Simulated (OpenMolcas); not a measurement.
# M06/aug-cc-pVDZ run of C2H3F3 (SMILES CC(F)(F)F)

Aim: the vertical ionisation energy of C2H3F3 at M06/aug-cc-pVDZ, from 2 runs. 

The calculation is run with OpenMolcas 26.06.

**What was measured.**

From NIST CCCBDB, for the gas: dipole moment 2.32 D.

The runs below are set against these values where they give the same quantity.

### Step 1. The molecule

The species is C2H3F3 (8 atoms), meant as a singlet with charge 0. SMILES: `CC(F)(F)F`. The coordinates come from a PBE0-D4/def2-TZVP relaxation.

Bond lengths: C1–C2 1.497 Å, C2–F3 1.341 Å, C2–F4 1.341 Å, C2–F5 1.341 Å, C1–H6 1.089 Å, C1–H7 1.089 Å, C1–H8 1.089 Å. Some angles: C1–C2–F3 111.8°, C1–C2–F4 111.8°, C1–C2–F5 111.8°, F3–C2–F4 107.1°, F3–C2–F5 107.1°, F4–C2–F5 107.1°, C2–C1–H6 109.3°, C2–C1–H7 109.3°, C2–C1–H8 109.3°, H6–C1–H7 109.7°.

### Step 2. Energy and gradient at M06/aug-cc-pVDZ

mol.xyz

```xyz
8

C     -0.615400    -0.141500     0.471500
C      0.557600     0.109900    -0.423700
F      1.692800    -0.382000     0.093900
F      0.395200    -0.458200    -1.627700
F      0.754200     1.420300    -0.629900
H     -0.441600     0.335800     1.434900
H     -0.738000    -1.214600     0.611200
H     -1.512600     0.273100     0.014000
```

job.inp

```
>>> EXPORT MOLCAS_PRINT=2

&GATEWAY
 BASLIB = $CurrDir
 COORD = mol.xyz
 BASIS = aug-cc-pVDZ
 GROUP = NoSym

&SEWARD

&SCF
 KSDFT = M06
 PRORBITALS = 0

&ALASKA
```

The basis set aug-cc-pVDZ is read from a file made from the Basis Set Exchange's data (not shown).

Command:

```console
$ export MOLCAS_MEM=1860
$ pymolcas job.inp > job.log
```

The log of the run:

```text
--- Start Module: gateway ---
[...]
--- Stop Module: gateway /rc=_RC_ALL_IS_WELL_ ---
[...]
      Basis functions          142
[...]
--- Start Module: scf ---
[...]
       Convergence after  11 Iterations
[...]
::    Total KS-DFT energy                            -377.4608291695
[...]
      Total spin, S                                     0.0000000000
[...]
      Total electronic charge=   42.000000
      Total            charge=   -0.000000
[...]
      Dipole Moment (debye):
      Origin of the operator (angstrom)=    0.6021    0.1194   -0.4577
                   X= -1.8766E+00               Y= -4.0143E-01               Z=  1.4320E+00           Total=  2.3944E+00
      Quadrupole Moment (debye*angstrom):
[...]
--- Stop Module: scf /rc=_RC_ALL_IS_WELL_ ---
[...]
--- Start Module: alaska ---
[...]
 *              Molecular gradients               *
 **************************************************
  Irreducible representation: a
 ------------------------------------------------------------------------------------------
                              X                       Y                       Z
 ------------------------------------------------------------------------------------------
  C1               -4.19498074090718E-03   -8.66049287403747E-04    3.24231087284232E-03
  C2                4.55841880470031E-03    1.14746155629536E-03   -3.37086188929048E-03
  F3               -2.85441464381364E-03    1.20447351057251E-03   -1.19134041589675E-03
  F4                2.40777075083631E-04    1.26845613490367E-03    2.99439078593622E-03
  F5               -5.37874468903965E-04   -3.31680180641669E-03    4.39104860361361E-04
  H6               -9.91453359102112E-04   -2.09177249413106E-03   -3.82185724273620E-03
  H7                2.41680872894889E-04    4.43420610617062E-03   -3.96951828994796E-04
  H8                3.53784646000088E-03   -1.77997372019367E-03    2.10520485789784E-03
[...]
--- Stop Module: alaska /rc=_RC_ALL_IS_WELL_ ---
[...]
```

It took 54 s on 1 thread of Arm Neoverse V1, shared host; peak memory 1.1 GiB.

### Step 3. The doublet cation, same level

mol.xyz is that of step 2.

job.input

```
&GATEWAY
  BASLIB
  $CurrDir
  COORD
  mol.xyz
  BASIS
  aug-cc-pVDZ
  GROUP
  NoSym

&SEWARD

&SCF
  UHF
  CHARGE
  1
  SPIN
  2
  KSDFT
  M06
  PRORBITALS
  0

&ALASKA
```

The basis set aug-cc-pVDZ is read from a file made from the Basis Set Exchange's data (not shown).

Command:

```console
$ export MOLCAS_MEM=1860
$ pymolcas job.input > job.log
```

The log of the run:

```text
--- Start Module: gateway ---
[...]
--- Stop Module: gateway /rc=_RC_ALL_IS_WELL_ ---
[...]
      Basis functions          142
[...]
--- Start Module: scf ---
[...]
       Convergence after  18 Iterations
[...]
::    Total KS-DFT energy                            -376.9564211033
[...]
      Total spin, S                                     0.5014059398
[...]
      Total electronic charge=   41.000000
      Total            charge=    1.000000
[...]
      Dipole Moment (debye):
      Origin of the operator (angstrom)=    0.6021    0.1194   -0.4577
                   X= -3.5332E+00               Y= -7.5637E-01               Z=  2.6965E+00           Total=  4.5085E+00
      Center of Charge (angstrom)
[...]
--- Stop Module: scf /rc=_RC_ALL_IS_WELL_ ---
[...]
--- Start Module: alaska ---
[...]
 *              Molecular gradients               *
 **************************************************
  Irreducible representation: a
 ------------------------------------------------------------------------------------------
                              X                       Y                       Z
 ------------------------------------------------------------------------------------------
  C1                7.03796762720792E-02    1.50657015659210E-02   -5.36645604212369E-02
  C2               -1.21360779038489E-01   -2.58685489983447E-02    9.26651658726876E-02
  F3                6.09040925031223E-02   -1.23025111444512E-02    1.23291770063716E-03
  F4                1.61578529500681E-02   -1.49751131634996E-02   -5.81189221441569E-02
  F5                2.85807787181933E-02    4.97729652991090E-02   -2.38093674180173E-02
  H6               -1.14170812223561E-02    4.03330704281124E-03    2.49965640960008E-02
  H7               -1.59060605042578E-02   -1.89249608918800E-02    1.28145662221835E-02
  H8               -2.73384796781819E-02    3.19916029022393E-03    3.88363609194783E-03
[...]
--- Stop Module: alaska /rc=_RC_ALL_IS_WELL_ ---
[...]
```

Wall time 1.8 min (1 thread of Arm Neoverse V1, shared host); peak memory 1.1 GiB.

### Step 4. What came out

Level: M06/aug-cc-pVDZ.

| quantity | value |
| --- | --- |
| singlet C2H3F3: total energy | -377.46083 Eh |
| singlet C2H3F3: dipole moment | 2.39 D |
| singlet C2H3F3: HOMO energy | -11.18 eV |
| singlet C2H3F3: LUMO energy | -1.08 eV |
| singlet C2H3F3: HOMO–LUMO gap | 10.09 eV |
| singlet C2H3F3: largest force on an atom | 0.297 eV/Å |
| doublet cation: total energy | -376.95642 Eh |
| doublet cation: HOMO energy (highest over α and β) | -18.87 eV |
| doublet cation: LUMO energy (lowest over α and β) | -16.34 eV |
| doublet cation: ⟨S²⟩ | 0.753 |
| vertical ionisation energy (to the doublet cation) | 13.726 eV |

What this shows: This program's gradients are faulty for this kind of reference, so any forces in the log (doublet cation) can't be trusted; the energy can. The vertical ionisation energy comes to 13.73 eV (1324 kJ/mol). The largest force (singlet C2H3F3) is 0.30 eV/Å: the shape isn't a stationary point for this species at this level. −ε(HOMO) before ionisation, 11.18 eV, is 2.55 eV below this ionisation energy. At M06/aug-cc-pVDZ: The measured dipole moment is 2.32 D (NIST CCCBDB); the computed value is 0.07 D (3 %) too high. Mulliken charges (doublet cation) run from -0.26 on F3 to +1.37 on C2; in a basis this large or diffuse they mean little.
